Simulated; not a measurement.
Results of PBE (plane waves, PAW) for PbCl₂ (Pnma, No. 62).

Settings: plane-wave cutoff 500 eV, 6×10×6 k mesh (along the axes of the cell as run), Fermi–Dirac smearing 0.05 eV, scalar-relativistic PAW data made under PBE.

Cell (relaxed at this level):

```
CELL_PARAMETERS angstrom
      7.79981     0.00000     0.00000
      0.00000     4.57979     0.00000
      0.00000     0.00000     9.47763
ATOMIC_POSITIONS crystal
  Pb 0.26504 0.25000 0.92125
  Pb 0.73496 0.75000 0.07875
  Pb 0.23496 0.75000 0.42125
  Pb 0.76504 0.25000 0.57875
  Cl 0.49202 0.25000 0.15211
  Cl 0.50798 0.75000 0.84789
  Cl 0.00798 0.75000 0.65211
  Cl 0.99202 0.25000 0.34789
  Cl 0.64149 0.75000 0.41528
  Cl 0.35851 0.25000 0.58472
  Cl 0.85851 0.25000 0.91528
  Cl 0.14149 0.75000 0.08472
```

Problem. Give the computed band gap.

Solution. 
* **band gap**: 3.75 eV (on the SCF k mesh)

Measured, for comparison: band gap 4.86 eV (temperature not stated, no zero-point or thermal correction; as tabulated in Jishi et al. (2016), arXiv:1606.03425).

Note: the volume lies 8 % above that of the published cell.

Spin–orbit coupling is not included; with these elements it can move the gap by several tenths of an eV or more.

Computed values are for the static lattice.

It cost around 15 core-minutes (rough) of CPU time.

The program is an electronic-structure code.
